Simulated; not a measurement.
**BSi (doublet): correlated methods under varied settings at distance Si1–B2 = 1.542 Å**

Aim: run BSi (doublet) at one geometry under a spread of methods and options, and see what each costs and gives.

Computed with an electronic-structure code, Gaussian basis. Level: the settings change from run to run.

26 further runs of the same task are left out: 5 for a known fault of the program, 17 that didn't finish, 4 set aside as unsound or not needed.

## (1) The geometry

The geometry derives from a PBE0/def2-TZVP stationary point (not a proven minimum). One bond is set to the value named and the two fragments are kept rigid.

2 atoms, charge 0, spin multiplicity 2.

Atoms are counted from 1 here; the program's logs count them from 0.

Bond lengths: Si1–B2 1.542 Å.

## (2) MRCISD+Q(1,4)/6-31G

Contents of in.yaml:

```yaml
crystal:
  periodic: [false, false, false]
  atoms:
    - {symbol: Si, position_ang: [0.000000, 0.000000, 0.000000]}
    - {symbol: B, position_ang: [0.000000, 0.000000, 1.542000]}
basis:
  gaussian: {orbitals: 6-31G}
magnetization: {spin_polarized: false, initial_magnetization: 1}
correlation: {method: fic_mrcisd_q, electrons: all, active_space: {window: {electrons: 1, orbitals: 4}, states: [{multiplicity: 2, weights: [1, 0.5, 1]}], root: 2}}
```

Launch:

```console
$ dft run in.yaml --threads 1 --pin off --events-out ev --progress --plain --max-ram 2393MiB
```

What it wrote:

```text
Functional definition: HF
  name "HF"
  cite "Fock, Z. Phys. 61, 126 (1930) doi:10.1007/BF01340294"
  parent pbe
  exchange = exact_x
  correlation = 0
447 factors; integrals over basis functions are off by at most 9.2e-8 eV
mean field evaluation 1: about -8524.0405 eV, gradient 6.2e0 eV
mean field evaluation 2: about -8524.1103 eV, gradient 6.5e0 eV
mean field evaluation 4: about -8524.5240 eV, gradient 2.2e0 eV
mean field evaluation 8: about -8524.6354 eV, gradient 5.0e-2 eV
mean field evaluation 16: about -8523.3645 eV, gradient 8.1e0 eV
mean field evaluation 32: about -8524.6354 eV, gradient 1.0e-4 eV
mean field evaluation 64: about -8523.1033 eV, gradient 7.9e-1 eV
mean field evaluation 96: about -8524.2714 eV, gradient 9.5e-1 eV
mean field evaluation 128: about -8524.2841 eV, gradient 4.5e-5 eV
mean field -8524.63542838 eV, -313.2745737876 hartree, gradient 6.7e-6 eV, S^2 0.750000; 11 other end points of the search recorded, 0 dependent functions left out
reference -8524.63542838 eV, -313.2745737876 hartree; 10, 9 occupied and 12, 13 virtual orbitals, 447 factors
state -8524.60896606 eV, -313.2736013152 hartree
state -8523.83480231 eV, -313.2451513221 hartree
state -8519.18124865 eV, -313.0741363795 hartree
contracted CI cycle   1: correlation 0.00000000 eV, 0.0000000000 hartree, residual 1.18e1 eV
contracted CI cycle   2: correlation -2.84343296 eV, -0.1044942341 hartree, residual 3.01e0 eV
contracted CI cycle   3: correlation -3.22349060 eV, -0.1184610946 hartree, residual 1.72e0 eV
contracted CI cycle   4: correlation -3.32376984 eV, -0.1221462888 hartree, residual 8.73e-1 eV
contracted CI cycle   5: correlation -3.35207139 eV, -0.1231863513 hartree, residual 4.29e-1 eV
contracted CI cycle   6: correlation -3.35826418 eV, -0.1234139323 hartree, residual 1.63e-1 eV
contracted CI cycle   7: correlation -3.35891633 eV, -0.1234378984 hartree, residual 5.81e-2 eV
contracted CI cycle   8: correlation -3.35899791 eV, -0.1234408962 hartree, residual 2.50e-2 eV
contracted CI cycle   9: correlation -3.35901941 eV, -0.1234416864 hartree, residual 1.55e-2 eV
contracted CI cycle  10: correlation -3.35902621 eV, -0.1234419362 hartree, residual 8.13e-3 eV
contracted CI cycle  11: correlation -3.35902772 eV, -0.1234419917 hartree, residual 2.96e-3 eV
contracted CI cycle  12: correlation -3.35902793 eV, -0.1234419996 hartree, residual 1.23e-3 eV
contracted CI cycle  13: correlation -3.35902797 eV, -0.1234420009 hartree, residual 6.00e-4 eV
state -8524.60896606 eV, -313.2736013152 hartree; corrected -8528.56829314 eV, -313.4191039017 hartree
contracted CI cycle   1: correlation 0.00000000 eV, 0.0000000000 hartree, residual 1.14e1 eV
contracted CI cycle   2: correlation -2.54868730 eV, -0.0936625305 hartree, residual 2.95e0 eV
contracted CI cycle   3: correlation -2.83447387 eV, -0.1041649935 hartree, residual 1.23e0 eV
contracted CI cycle   4: correlation -2.88649414 eV, -0.1060767030 hartree, residual 5.43e-1 eV
contracted CI cycle   5: correlation -2.89615248 eV, -0.1064316407 hartree, residual 2.79e-1 eV
contracted CI cycle   6: correlation -2.89876491 eV, -0.1065276456 hartree, residual 1.48e-1 eV
contracted CI cycle   7: correlation -2.89945893 eV, -0.1065531503 hartree, residual 6.71e-2 eV
contracted CI cycle   8: correlation -2.89958725 eV, -0.1065578661 hartree, residual 3.37e-2 eV
contracted CI cycle   9: correlation -2.89963790 eV, -0.1065597275 hartree, residual 2.67e-2 eV
contracted CI cycle  10: correlation -2.89967975 eV, -0.1065612655 hartree, residual 2.36e-2 eV
contracted CI cycle  11: correlation -2.89970315 eV, -0.1065621254 hartree, residual 1.55e-2 eV
contracted CI cycle  12: correlation -2.89970921 eV, -0.1065623479 hartree, residual 6.65e-3 eV
contracted CI cycle  13: correlation -2.89971019 eV, -0.1065623838 hartree, residual 2.80e-3 eV
contracted CI cycle  14: correlation -2.89971040 eV, -0.1065623915 hartree, residual 1.21e-3 eV
contracted CI cycle  15: correlation -2.89971043 eV, -0.1065623930 hartree, residual 4.93e-4 eV
state -8523.83480231 eV, -313.2451513221 hartree; corrected -8527.08895330 eV, -313.3647391654 hartree
contracted CI cycle   1: correlation 0.00000000 eV, 0.0000000000 hartree, residual 1.07e1 eV
contracted CI cycle   2: correlation -2.52402413 eV, -0.0927561759 hartree, residual 3.12e0 eV
contracted CI cycle   3: correlation -2.85197674 eV, -0.1048082122 hartree, residual 1.64e0 eV
contracted CI cycle   4: correlation -2.95159649 eV, -0.1084691702 hartree, residual 8.85e-1 eV
contracted CI cycle   5: correlation -3.00001073 eV, -0.1102483608 hartree, residual 8.08e-1 eV
contracted CI cycle   6: correlation -3.09233597 eV, -0.1136412508 hartree, residual 1.81e0 eV
contracted CI cycle   7: correlation -2.79661329 eV, -0.1027736427 hartree, residual 1.68e0 eV
contracted CI cycle   8: correlation -2.89216223 eV, -0.1062850016 hartree, residual 1.10e0 eV
contracted CI cycle   9: correlation -2.78970611 eV, -0.1025198084 hartree, residual 1.77e0 eV
contracted CI cycle  10: correlation -2.84374886 eV, -0.1045058429 hartree, residual 4.99e-1 eV
contracted CI cycle  11: correlation -2.85195166 eV, -0.1048072906 hartree, residual 3.47e-1 eV
contracted CI cycle  12: correlation -2.86073209 eV, -0.1051299651 hartree, residual 5.50e-1 eV
contracted CI cycle  13: correlation -2.80104346 eV, -0.1029364485 hartree, residual 3.56e0 eV
contracted CI cycle  14: correlation -2.85856469 eV, -0.1050503147 hartree, residual 4.33e-1 eV
contracted CI cycle  15: correlation -2.86312503 eV, -0.1052179042 hartree, residual 2.35e-1 eV
contracted CI cycle  16: correlation -2.86555224 eV, -0.1053071024 hartree, residual 1.91e-1 eV
contracted CI cycle  17: correlation -2.87359995 eV, -0.1056028504 hartree, residual 1.01e0 eV
contracted CI cycle  18: correlation -2.86508167 eV, -0.1052898093 hartree, residual 2.18e-1 eV
contracted CI cycle  19: correlation -2.86588843 eV, -0.1053194574 hartree, residual 1.04e-1 eV
contracted CI cycle  20: correlation -2.86612211 eV, -0.1053280447 hartree, residual 7.62e-2 eV
contracted CI cycle  21: correlation -2.87173881 eV, -0.1055344547 hartree, residual 2.81e0 eV
contracted CI cycle  22: correlation -2.86605331 eV, -0.1053255164 hartree, residual 6.90e-2 eV
contracted CI cycle  23: correlation -2.86614818 eV, -0.1053290028 hartree, residual 4.54e-2 eV
contracted CI cycle  24: correlation -2.86636915 eV, -0.1053371235 hartree, residual 1.60e-1 eV
contracted CI cycle  25: correlation -2.86597844 eV, -0.1053227651 hartree, residual 6.86e-2 eV
contracted CI cycle  26: correlation -2.86612785 eV, -0.1053282557 hartree, residual 6.65e-2 eV
contracted CI cycle  27: correlation -2.86583958 eV, -0.1053176620 hartree, residual 8.72e-2 eV
contracted CI cycle  28: correlation -2.86596647 eV, -0.1053223252 hartree, residual 2.99e-2 eV
contracted CI cycle  29: correlation -2.86600552 eV, -0.1053237603 hartree, residual 3.36e-2 eV
contracted CI cycle  30: correlation -2.86620242 eV, -0.1053309961 hartree, residual 1.82e-1 eV
contracted CI cycle  31: correlation -2.86599319 eV, -0.1053233072 hartree, residual 4.36e-2 eV
contracted CI cycle  32: correlation -2.86603019 eV, -0.1053246668 hartree, residual 2.43e-2 eV
contracted CI cycle  33: correlation -2.86604109 eV, -0.1053250674 hartree, residual 1.33e-2 eV
contracted CI cycle  34: correlation -2.86604934 eV, -0.1053253707 hartree, residual 2.64e-2 eV
contracted CI cycle  35: correlation -2.86604002 eV, -0.1053250280 hartree, residual 9.83e-3 eV
contracted CI cycle  36: correlation -2.86604165 eV, -0.1053250881 hartree, residual 3.42e-3 eV
contracted CI cycle  37: correlation -2.86604197 eV, -0.1053250998 hartree, residual 2.15e-3 eV
contracted CI cycle  38: correlation -2.86603154 eV, -0.1053247163 hartree, residual 1.35e-1 eV
contracted CI cycle  39: correlation -2.86604185 eV, -0.1053250954 hartree, residual 2.24e-3 eV
contracted CI cycle  40: correlation -2.86604201 eV, -0.1053251012 hartree, residual 2.15e-3 eV
contracted CI cycle  41: correlation -2.86604229 eV, -0.1053251114 hartree, residual 4.10e-3 eV
contracted CI cycle  42: correlation -2.86604097 eV, -0.1053250630 hartree, residual 1.29e-2 eV
contracted CI cycle  43: correlation -2.86604212 eV, -0.1053251051 hartree, residual 3.55e-3 eV
contracted CI cycle  44: correlation -2.86604269 eV, -0.1053251262 hartree, residual 6.54e-3 eV
contracted CI cycle  45: correlation -2.86604145 eV, -0.1053250808 hartree, residual 6.35e-3 eV
contracted CI cycle  46: correlation -2.86604191 eV, -0.1053250974 hartree, residual 2.05e-3 eV
contracted CI cycle  47: correlation -2.86604210 eV, -0.1053251045 hartree, residual 2.64e-3 eV
contracted CI cycle  48: correlation -2.86604183 eV, -0.1053250947 hartree, residual 2.87e-3 eV
contracted CI cycle  49: correlation -2.86604196 eV, -0.1053250995 hartree, residual 1.12e-3 eV
contracted CI cycle  50: correlation -2.86604200 eV, -0.1053251008 hartree, residual 7.95e-4 eV
contracted CI cycle  51: correlation -2.86604202 eV, -0.1053251017 hartree, residual 1.02e-3 eV
contracted CI cycle  52: correlation -2.86604199 eV, -0.1053251005 hartree, residual 1.33e-3 eV
contracted CI cycle  53: correlation -2.86604201 eV, -0.1053251011 hartree, residual 4.02e-4 eV
state -8519.18124865 eV, -313.0741363795 hartree; corrected -8522.89910526 eV, -313.2107650899 hartree
WARN: 1 active orbitals are nearly empty or full. The corrections depend on them more than the energy does, and are more stable in an active space without them
Total energy: -8522.89910526 eV, -313.2107650899 hartree
```

Wall time 1.9 s (1 thread of Arm Neoverse V1, shared host).

From the report: 3 determinants; active occupations (of the averaged states) 0.40, 0.40, 0.20, 0.00. The report marks this result as in doubt.

## (3) MRCISD+Q(5,7)/STO-3G

Contents of in.yaml:

```yaml
crystal:
  periodic: [false, false, false]
  atoms:
    - {symbol: Si, position_ang: [0.000000, 0.000000, 0.000000]}
    - {symbol: B, position_ang: [0.000000, 0.000000, 1.542000]}
basis:
  gaussian: {orbitals: STO-3G}
magnetization: {spin_polarized: false, initial_magnetization: 1}
correlation: {method: fic_mrcisd_q, electrons: all, active_space: {window: {electrons: 5, orbitals: 7}, states: [{multiplicity: 2, weights: [1, 1]}], root: 0}}
```

The command is unchanged.

What it wrote:

```text
Functional definition: HF
  name "HF"
  cite "Fock, Z. Phys. 61, 126 (1930) doi:10.1007/BF01340294"
  parent pbe
  exchange = exact_x
  correlation = 0
225 factors; integrals over basis functions are off by at most 2.4e-8 eV
mean field evaluation 1: about -8425.1582 eV, gradient 4.2e0 eV
mean field evaluation 2: about -8425.1623 eV, gradient 4.2e0 eV
mean field evaluation 4: about -8425.4208 eV, gradient 2.0e0 eV
mean field evaluation 8: about -8425.5183 eV, gradient 4.6e-3 eV
mean field evaluation 16: about -8423.0412 eV, gradient 8.9e-3 eV
mean field evaluation 32: about -8425.5193 eV, gradient 8.4e-5 eV
mean field evaluation 64: about -8425.5192 eV, gradient 4.3e-2 eV
mean field evaluation 96: about -8425.5153 eV, gradient 1.9e-1 eV
mean field -8425.51833275 eV, -309.6320877071 hartree, gradient 3.8e-6 eV, S^2 0.750000; 11 other end points of the search recorded, 0 dependent functions left out
reference -8425.51833275 eV, -309.6320877071 hartree; 10, 9 occupied and 4, 5 virtual orbitals, 225 factors
state -8428.56622877 eV, -309.7440958201 hartree
state -8428.56622877 eV, -309.7440958201 hartree
contracted CI cycle   1: correlation 0.00000000 eV, 0.0000000000 hartree, residual 6.23e0 eV
contracted CI cycle   2: correlation -0.62995789 eV, -0.0231505255 hartree, residual 1.42e0 eV
contracted CI cycle   3: correlation -0.65232332 eV, -0.0239724399 hartree, residual 3.84e-1 eV
contracted CI cycle   4: correlation -0.65366088 eV, -0.0240215944 hartree, residual 7.09e-2 eV
contracted CI cycle   5: correlation -0.65372350 eV, -0.0240238954 hartree, residual 1.86e-2 eV
contracted CI cycle   6: correlation -0.65372669 eV, -0.0240240127 hartree, residual 4.29e-3 eV
contracted CI cycle   7: correlation -0.65372686 eV, -0.0240240191 hartree, residual 8.92e-4 eV
contracted CI cycle   1: correlation 0.00000000 eV, 0.0000000000 hartree, residual 6.23e0 eV
contracted CI cycle   2: correlation -0.62995789 eV, -0.0231505255 hartree, residual 1.42e0 eV
contracted CI cycle   3: correlation -0.65232332 eV, -0.0239724399 hartree, residual 3.84e-1 eV
contracted CI cycle   4: correlation -0.65366088 eV, -0.0240215944 hartree, residual 7.09e-2 eV
contracted CI cycle   5: correlation -0.65372350 eV, -0.0240238954 hartree, residual 1.86e-2 eV
contracted CI cycle   6: correlation -0.65372669 eV, -0.0240240127 hartree, residual 4.29e-3 eV
contracted CI cycle   7: correlation -0.65372686 eV, -0.0240240191 hartree, residual 8.92e-4 eV
state -8428.56622877 eV, -309.7440958201 hartree; corrected -8429.23198679 eV, -309.7685619759 hartree
state -8428.56622877 eV, -309.7440958201 hartree; corrected -8429.23198679 eV, -309.7685619759 hartree
Total energy: -8429.23198679 eV, -309.7685619759 hartree
```

Wall time 1.4 s (1 thread of Arm Neoverse V1, shared host).

From the report: 186 determinants; active occupations (of the averaged states) 1.82, 1.43, 1.43, 0.18, 0.07, 0.07, 0.00.

## (4) MP2 on ROHF/def2-mTZVP

Contents of in.yaml:

```yaml
crystal:
  periodic: [false, false, false]
  atoms:
    - {symbol: Si, position_ang: [0.000000, 0.000000, 0.000000]}
    - {symbol: B, position_ang: [0.000000, 0.000000, 1.542000]}
basis:
  gaussian: {orbitals: def2-mTZVP}
magnetization: {spin_polarized: false, initial_magnetization: 1}
correlation: {method: mp2, electrons: all}
accuracy: high
```

The command is unchanged.

What it wrote:

```text
Functional definition: HF
  name "HF"
  cite "Fock, Z. Phys. 61, 126 (1930) doi:10.1007/BF01340294"
  parent pbe
  exchange = exact_x
  correlation = 0
677 factors; integrals over basis functions are off by at most 3.6e-9 eV
mean field evaluation 1: about -8525.7348 eV, gradient 7.2e0 eV
mean field evaluation 2: about -8525.7479 eV, gradient 7.2e0 eV
mean field evaluation 4: about -8526.1693 eV, gradient 2.4e0 eV
mean field evaluation 8: about -8526.2677 eV, gradient 4.9e-3 eV
mean field evaluation 16: about -8526.2674 eV, gradient 1.3e-1 eV
mean field evaluation 32: about -8524.4026 eV, gradient 3.1e-8 eV
mean field evaluation 64: about -8526.2700 eV, gradient 2.0e-1 eV
mean field evaluation 96: about -8525.9398 eV, gradient 1.5e-4 eV
mean field evaluation 128: about -8526.2655 eV, gradient 2.8e-1 eV
mean field -8526.26766186 eV, -313.3345572615 hartree, gradient 6.3e-8 eV, S^2 0.750000; 13 other end points of the search recorded, 0 dependent functions left out
unrestricted determinant -8526.85471235 eV, -313.3561309692 hartree, S^2 1.7158
reference -8526.26766186 eV, -313.3345572615 hartree; 10, 9 occupied and 31, 32 virtual orbitals, 677 factors
second order -5.23437864 eV of doubles, -0.03481865 eV of singles
Total energy: -8531.53685914 eV, -313.5281966900 hartree
```

It took 1.1 s on 1 thread of Arm Neoverse V1, shared host.

## (5) MP2 on ROHF/cc-pVDZ

in.yaml, as its differences from that of step 4:

```diff
@@ -6,5 +6,5 @@
 basis:
-  gaussian: {orbitals: def2-mTZVP}
+  gaussian: {orbitals: cc-pVDZ}
 magnetization: {spin_polarized: false, initial_magnetization: 1}
 correlation: {method: mp2, electrons: all}
-accuracy: high
+output: {forces: true}
```

Launched as before.

What it wrote:

```text
Functional definition: HF
  name "HF"
  cite "Fock, Z. Phys. 61, 126 (1930) doi:10.1007/BF01340294"
  parent pbe
  exchange = exact_x
  correlation = 0
318 factors; integrals over basis functions are off by at most 1.2e-3 eV
mean field evaluation 1: about -8525.4579 eV, gradient 5.8e0 eV
mean field evaluation 2: about -8525.6220 eV, gradient 6.0e0 eV
mean field evaluation 4: about -8526.0258 eV, gradient 1.6e0 eV
mean field evaluation 8: about -8526.0871 eV, gradient 3.6e-1 eV
mean field evaluation 16: about -8516.7499 eV, gradient 2.6e1 eV
mean field evaluation 32: about -8524.1574 eV, gradient 9.9e-1 eV
mean field evaluation 64: about -8525.8297 eV, gradient 1.1e0 eV
mean field evaluation 96: about -8526.0824 eV, gradient 6.5e-1 eV
mean field evaluation 128: about -8525.7402 eV, gradient 1.1e-5 eV
mean field evaluation 160: about -8526.0542 eV, gradient 1.4e0 eV
mean field -8526.09036193 eV, -313.3280416093 hartree, gradient 7.9e-6 eV, S^2 0.750000; 13 other end points of the search recorded, 0 dependent functions left out
unrestricted determinant -8526.68803074 eV, -313.3500055331 hartree, S^2 1.7196
reference -8526.09036193 eV, -313.3280416093 hartree; 10, 9 occupied and 22, 23 virtual orbitals, 318 factors
second order -4.06130951 eV of doubles, -0.04438551 eV of singles
the calculation of the forces begins
Total energy: -8530.19605694 eV, -313.4789231181 hartree
Atom 0 at     0.000000     0.000000     0.000000 Å, force    -0.000000     0.000000   -13.376048 eV/Å
Atom 1 at     0.000000     0.000000     1.542000 Å, force     0.000000    -0.000000    13.376048 eV/Å
Dipole moment:    -0.000000     0.000000    -0.086255 e Å
```

It took 0.72 s on 1 thread of Arm Neoverse V1, shared host.

## (6) HF/cc-pVDZ

in.yaml, as its differences from that of step 5:

```diff
@@ -8,3 +8,3 @@
 magnetization: {spin_polarized: false, initial_magnetization: 1}
-correlation: {method: mp2, electrons: all}
-output: {forces: true}
+hamiltonian: {xc: hf, pseudopotentials: {relativity: scalar}}
+output: {forces: true, orbitals: {seedname: orbitals}}
```

The command is unchanged.

What it wrote:

```text
Functional definition: HF
  name "HF"
  cite "Fock, Z. Phys. 61, 126 (1930) doi:10.1007/BF01340294"
  parent pbe
  exchange = exact_x
  correlation = 0
318 factors; integrals over basis functions are off by at most 1.2e-3 eV
mean field evaluation 1: about -8540.4208 eV, gradient 5.8e0 eV
mean field evaluation 2: about -8540.5835 eV, gradient 6.0e0 eV
mean field evaluation 4: about -8540.9852 eV, gradient 1.7e0 eV
mean field evaluation 8: about -8541.0469 eV, gradient 3.6e-1 eV
mean field evaluation 16: about -8540.9887 eV, gradient 2.7e0 eV
mean field evaluation 32: about -8540.7498 eV, gradient 1.2e0 eV
mean field evaluation 64: about -8540.7014 eV, gradient 1.1e-1 eV
mean field evaluation 96: about -8540.7014 eV, gradient 9.1e-2 eV
mean field evaluation 128: about -8539.1010 eV, gradient 3.1e-4 eV
mean field -8541.05019058 eV, -313.8778051722 hartree, gradient 2.5e-5 eV, S^2 0.750000; 6 other end points of the search recorded, 0 dependent functions left out
the calculation of the forces begins
reference -8541.05019058 eV, -313.8778051722 hartree; 10, 9 occupied and 22, 23 virtual orbitals, 318 factors
Total energy: -8541.05019058 eV, -313.8778051722 hartree
Relativity: scalar
Atom 0 at     0.000000     0.000000     0.000000 Å, force    -0.000000     0.000000   -12.117763 eV/Å
Atom 1 at     0.000000     0.000000     1.542000 Å, force     0.000000    -0.000000    12.117763 eV/Å
Dipole moment:    -0.000000    -0.000000     0.154178 e Å
```

It took 0.45 s on 1 thread of Arm Neoverse V1, shared host.

(Part 1 of 2 ends here.)
